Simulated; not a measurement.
# Data sheet: SnCl2 (DFT)

SnCl2:
```xyz
12
Lattice="7.9385 0.0000 0.0000 0.0000 4.3073 0.0000 0.0000 0.0000 9.4396" Properties=species:S:1:pos:R:3 pbc="T T T"
Sn     6.1187     3.2305     5.3403
Sn     1.8198     1.0768     4.0993
Sn     5.7891     1.0768     0.6205
Sn     2.1494     3.2305     8.8191
Cl     4.1471     1.0768     8.0234
Cl     3.7914     3.2305     1.4162
Cl     7.7606     3.2305     3.3036
Cl     0.1779     1.0768     6.1360
Cl     1.1410     1.0768     0.7444
Cl     6.7975     3.2305     8.6952
Cl     2.8283     3.2305     5.4642
Cl     5.1102     1.0768     3.9754
```

Space group Pnma (No. 62); conventional cell a = 7.9385 Å, b = 4.3073 Å, c = 9.4396 Å, α = 90.00°, β = 90.00°, γ = 90.00°.

Method: plane-wave PAW r²SCAN+D4. The cell and atoms are relaxed at this level. Other levels are named where they apply.

### Cell and energy

```json
{
  "volume_per_atom": "26.90 Å³",
  "density": "3.90 g/cm³",
  "Formation energy from the elements (no fitted shifts)": "-1.09 eV/atom"
}
```

### Electronic structure

```json
{
  "band_gap": "3.41 eV (indirect)",
  "valence_band_maximum": "on the Y–Γ line, 38 % of the way from Y (k = 0.000, 0.312, 0.000 in fractions of the reciprocal vectors)",
  "conduction_band_minimum": "off the standard path, at k = (0.458, 0.000, 0.458) in fractions of the reciprocal vectors",
  "smallest_direct_gap_on_the_standard_path": "3.61 eV",
  "electron_effective_mass": "0.39, 1.4, 7.2 mₑ (principal values)",
  "Electron effective mass with spin–orbit coupling": "0.41, 1.5, 4.2 mₑ (principal values)",
  "hole_effective_mass": "1.1, 1.4, 2.4 mₑ (principal values)",
  "Hole effective mass with spin–orbit coupling": "1.2, 1.4, 2.4 mₑ (principal values)",
  "HSE06 gap on the r²SCAN+D4 cell": "3.91 eV",
  "Gap with spin–orbit coupling": "3.35 eV"
}
```

### Mechanics

```json
{
  "Elastic constants (relaxed ions, GPa)": "C11 = 28.6, C22 = 40.9, C33 = 23.5, C12 = 20.5, C13 = 5.3, C23 = 15.2, C44 = 8.7, C55 = 3.7, C66 = 17.5",
  "mechanical_stability": "stable (all eigenvalues of C positive)",
  "hill_bulk_and_shear_moduli": "17.4 and 8.2 GPa",
  "Young's modulus": "21.2 GPa",
  "Poisson's ratio": "0.30",
  "debye_temperature_from_the_elastic_constants": "161 K"
}
```

### Dielectric response

```json
{
 "Electronic dielectric constant ε∞ (DFPT)": "4.63 (xx), 5.00 (yy), 4.04 (zz)",
 "Static dielectric constant ε0 (ions relaxed, cell fixed)": "37.9 (xx), 145 (yy), 7.50 (zz)",
 "Born charges (a third of the trace)": "Sn +3.40, Cl -1.77 to -1.63 e"
}
```

### Phonons

```json
{
 "Highest zone-centre frequency (without LO–TO term)": "31.8 meV",
 "zone_centre_stability": "no imaginary mode at Γ"
}
```

### Charges

```json
{
  "bader_charges": "Sn +1.35, Cl -0.68 e"
}
```

Measured values beside these (the calculation is for a static lattice, so differences also hold thermal and zero-point effects unless the basis says static lattice):

| quantity | measured | r²SCAN+D4 | basis and source |
|---|---|---|---|
| ΔH_f (eV/atom) | -1.15 | -1.09 | room temperature; 298 K; as given in Amanda Wang, Ryan Kingsbury, Matthew McDermott et al., Scientific Reports (2021), doi:10.1038/s41598-021-94550-5 |

The first step of the workflow began from a Materials Project structure, measured or hypothetical; the Crystallography Open Database files this formula in space group No. 62, but the cells were not matched. Whether it is the stable phase at ambient conditions was not checked. Symmetry was held in the r²SCAN+D4 relaxation. The references are the lowest solids computed at this level, not always the standard phases (solids in place of the gases). Spin–orbit coupling is left out wherever it is not named.

Potentials: the later of the program's two PAW sets.
